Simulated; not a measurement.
Results of HSE06 (PAW) for hcp Zn.

Settings: plane-wave cutoff 500 eV, 2×2×3 k mesh (along the axes of the cell as run), Fermi–Dirac smearing 0.1 eV, cell of 64 sites (4×4×2 hcp cells, a = 10.50 Å and c = 10.40 Å for the whole supercell, held fixed; its c/a ratio is clearly larger than that of real zinc, which can shift the vacancy energies), scalar-relativistic PAW data made under PBE.

Question: Predict the vacancy formation energy and vacancy formation energy before relaxation.

Answer: 
- vacancy formation energy = 0.64 eV
- vacancy formation energy before relaxation = 0.72 eV

Measured, for comparison: vacancy formation energy 0.54 eV (temperature not stated, no zero-point or thermal correction, monovacancy; as tabulated in Garrity and Choudhary (2023), arXiv:2112.11585). Computed less measured: vacancy formation energy +0.100 eV.

Note: the k mesh is coarse; hybrids on metals are sensitive to the k mesh and can open a false gap; energies are extrapolated to zero smearing, and mesh and cell size move such values by some hundredths of an eV or more.

Static lattice: no zero-point or thermal effects.
